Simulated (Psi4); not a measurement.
# wB97X/def2-SVPD run of C3HN (cyanoacetylene)

What is the vertical electron affinity of C3HN (cyanoacetylene) at wB97X/def2-SVPD? 

The calculation is run with Psi4 1.11.

4 further runs of the same task are left out: 4 set aside as unsound or not needed.

**Measured values to compare with.**

From NIST CCCBDB, for the gas: dipole moment 3.72 D.

How close the calculation comes is told below.

## 1. Starting point

C3HN: 5 atoms, total charge 0, spin state singlet. SMILES: `C#CC#N`. The shape is that of a PBE0-D4/def2-TZVP optimisation.

Bond lengths: C1–C2 1.201 Å, C2–C3 1.369 Å, C3–N4 1.154 Å, C1–H5 1.066 Å. Angles: C1–C2–C3 180.0°, C2–C3–N4 180.0°, C2–C1–H5 179.9°.

## 2. Energy and gradient at wB97X/def2-SVPD

c3hn.dat reads:

```
memory 1600 MB

molecule {
  C     -0.137800     1.253000     0.148800
  C     -0.000300     0.068900     0.002100
  C      0.157500    -1.280600    -0.165000
  N      0.291100    -2.418400    -0.305600
  H     -0.260600     2.303500     0.278300
  units angstrom
  symmetry c1
  no_reorient
  no_com
}

set basis def2-SVPD
set puream true
set e_convergence 1e-09
set d_convergence 1e-08
set scf_type pk
set dft_radial_points 99
set dft_spherical_points 590

result, w = gradient('wb97x', return_wfn=True)
oeprop(w, 'MULLIKEN_CHARGES', 'LOWDIN_CHARGES', 'MAYER_INDICES')
```

Command:

```sh
$ psi4 -i c3hn.dat -o c3hn.out -n 1
```

c3hn.out:

```text
[...]
  Running in c1 symmetry.
[...]
  Nuclear repulsion =   77.250015080974151
[...]
  Multiplicity = 1
[...]
  Nalpha       = 13
  Nbeta        = 13
[...]
    Number of basis functions: 88
[...]
   @RKS iter   1:  -169.30541190146229   -9.47617e-01   4.89419e-03 ADIIS/DIIS
[...]
   @RKS iter  11:  -169.39518105430159   -2.52953e-12   2.06360e-09 DIIS
[...]
    Orbital Energies [Eh]
    ---------------------
    Doubly Occupied:
       1A    -14.440821     2A    -10.349208     3A    -10.340303
       4A    -10.337620     5A     -1.058072     6A     -0.940364
       7A     -0.803651     8A     -0.676525     9A     -0.526619
      10A     -0.526619    11A     -0.503629    12A     -0.419556
      13A     -0.419556
[...]
  @RKS Final Energy:  -169.39518105430159
   => Energetics <=
    Nuclear Repulsion Energy =             77.2500150809741513
    One-Electron Energy =                -379.6842996665396299
    Two-Electron Energy =                 149.3998575964522786
    DFT Exchange-Correlation Energy =     -16.3607540651883738
    Empirical Dispersion Energy =           0.0000000000000000
    VV10 Nonlocal Energy =                  0.0000000000000000
    Total Energy =                       -169.3951810543015881
[...]
 Multipole Moments:
 ------------------------------------------------------------------------------------
     Multipole            Electronic (a.u.)      Nuclear  (a.u.)        Total (a.u.)
 ------------------------------------------------------------------------------------
 L = 1.  Multiply by 2.5417464519 to convert [e a0] to [Debye]
 Dipole X            :         -3.7571034            3.5781964           -0.1789070
 Dipole Y            :         28.6981568          -27.1695374            1.5286194
 Dipole Z            :          3.8653659           -3.6764622            0.1889037
 Magnitude           :                                                    1.5506030
[...]
  -Total Gradient:
     Atom            X                  Y                   Z
    ------   -----------------  -----------------  -----------------
       1        0.000588401524    -0.004550710464    -0.000530845307
       2        0.000885426936    -0.007927884935    -0.000985427831
       3       -0.001714651827     0.014560863356     0.001780833331
       4       -0.000662332543     0.005820007185     0.000730884157
       5        0.000904557496    -0.007914084169    -0.000996893028
[...]
  Mulliken Charges: (a.u.)
   Center  Symbol    Alpha    Beta     Spin     Total
       1     C     3.85181  3.85181  0.00000 -1.70361
       2     C     2.10929  2.10929  0.00000  1.78143
       3     C     3.04042  3.04042  0.00000 -0.08083
       4     N     3.47794  3.47794  0.00000  0.04413
       5     H     0.52055  0.52055  0.00000 -0.04111
   Total alpha = 13.00000, Total beta = 13.00000, Total charge =  0.00000
  Lowdin Charges: (a.u.)
   Center  Symbol    Alpha    Beta     Spin     Total
       1     C     2.89333  2.89333  0.00000  0.21335
[...]
```

It took 27 s on 1 thread of AMD EPYC 7R43 (Zen 3), shared host; peak memory 1 GiB.

## 3. The doublet anion

input.dat reads:

```
memory 1600 MB

molecule system {
  -1 2
  C     -0.137800     1.253000     0.148800
  C     -0.000300     0.068900     0.002100
  C      0.157500    -1.280600    -0.165000
  N      0.291100    -2.418400    -0.305600
  H     -0.260600     2.303500     0.278300
  symmetry c1
  no_reorient
  no_com
}

set {
  basis                def2-SVPD
  reference            uks
  puream               true
  e_convergence        1e-09
  d_convergence        1e-08
  scf_type             pk
  dft_radial_points    99
  dft_spherical_points 590
  maxiter              100
}

E, wfn = gradient('wb97x', return_wfn=True)
oeprop(wfn, 'WIBERG_LOWDIN_INDICES', 'LOWDIN_CHARGES', 'MULLIKEN_CHARGES')
```

Command:

```sh
$ psi4 -n 1 input.dat output.dat
```

output.dat:

```text
[...]
  Running in c1 symmetry.
[...]
  Nuclear repulsion =   77.250015080974151
[...]
  Multiplicity = 2
[...]
  Nalpha       = 14
  Nbeta        = 13
[...]
    Number of basis functions: 88
[...]
   @UKS iter   1:  -169.17300711787775   -8.15212e-01   6.67208e-03 ADIIS/DIIS
[...]
   @UKS iter  17:  -169.37116074917091   -1.50635e-12   3.99417e-09 DIIS
[...]
   @S^2 Observed:                7.623370343E-01
[...]
  @UKS Final Energy:  -169.37116074917091
   => Energetics <=
    Nuclear Repulsion Energy =             77.2500150809741513
    One-Electron Energy =                -386.2975144502534022
    Two-Electron Energy =                 156.1814274112493877
    DFT Exchange-Correlation Energy =     -16.5050887911410484
    Empirical Dispersion Energy =           0.0000000000000000
    VV10 Nonlocal Energy =                  0.0000000000000000
    Total Energy =                       -169.3711607491709117
[...]
 Multipole Moments:
 ------------------------------------------------------------------------------------
     Multipole            Electronic (a.u.)      Nuclear  (a.u.)        Total (a.u.)
 ------------------------------------------------------------------------------------
 L = 1.  Multiply by 2.5417464519 to convert [e a0] to [Debye]
 Dipole X            :         -3.8260032            3.5781964           -0.2478068
 Dipole Y            :         29.1525865          -27.1695374            1.9830492
 Dipole Z            :          3.9335284           -3.6764622            0.2570662
 Magnitude           :                                                    2.0149380
[...]
  -Total Gradient:
     Atom            X                  Y                   Z
    ------   -----------------  -----------------  -----------------
       1        0.012446097674    -0.107560338569    -0.013394998560
       2       -0.014341048740     0.123407435806     0.015335517897
       3        0.012578435537    -0.107337124437    -0.013292603267
       4       -0.011112042885     0.094838937558     0.011731444819
       5        0.000430228844    -0.003362902993    -0.000381081100
[...]
  Mulliken Charges: (a.u.)
   Center  Symbol    Alpha    Beta     Spin     Total
       1     C     4.20606  3.69168  0.51438 -1.89775
       2     C     2.13547  1.98730  0.14818  1.87723
       3     C     3.22654  3.18240  0.04414 -0.40894
       4     N     3.72766  3.42846  0.29920 -0.15612
       5     H     0.70426  0.71016 -0.00590 -0.41442
   Total alpha = 14.00000, Total beta = 13.00000, Total charge = -1.00000
  Lowdin Charges: (a.u.)
   Center  Symbol    Alpha    Beta     Spin     Total
       1     C     3.17778  2.84642  0.33136 -0.02420
[...]
```

Wall time 47 s (1 thread of AMD EPYC 7R43 (Zen 3), shared host); peak memory 1 GiB.

## 4. Outcome

At wB97X/def2-SVPD:

| quantity | value |
| --- | --- |
| singlet C3HN: total energy | -169.39518 Eh |
| singlet C3HN: dipole moment | 3.94 D |
| singlet C3HN: HOMO energy | -11.42 eV |
| singlet C3HN: LUMO energy | 0.56 eV |
| singlet C3HN: HOMO–LUMO gap | 11.98 eV |
| singlet C3HN: largest force on an atom | 0.759 eV/Å |
| doublet anion: total energy | -169.37116 Eh |
| doublet anion: HOMO energy (highest over α and β) | 0.73 eV |
| doublet anion: LUMO energy (lowest over α and β) | 6.58 eV |
| doublet anion: ⟨S²⟩ | 0.762 |
| doublet anion: largest force on an atom | 6.437 eV/Å |
| vertical electron affinity (to the doublet anion) | -0.654 eV |

In words: The anion lies 0.65 eV (63.1 kJ/mol) above the neutral: the electron isn't bound at this level, and such a value depends on the basis. The largest force (singlet C3HN) is 0.76 eV/Å: the shape isn't a stationary point for this species at this level. At wB97X/def2-SVPD: The measured dipole moment is 3.72 D (NIST CCCBDB); the computed value is 0.22 D (6 %) too high. The HOMO (doublet anion) lies at positive energy, 0.73 eV; only total energies tell whether the electron is bound.
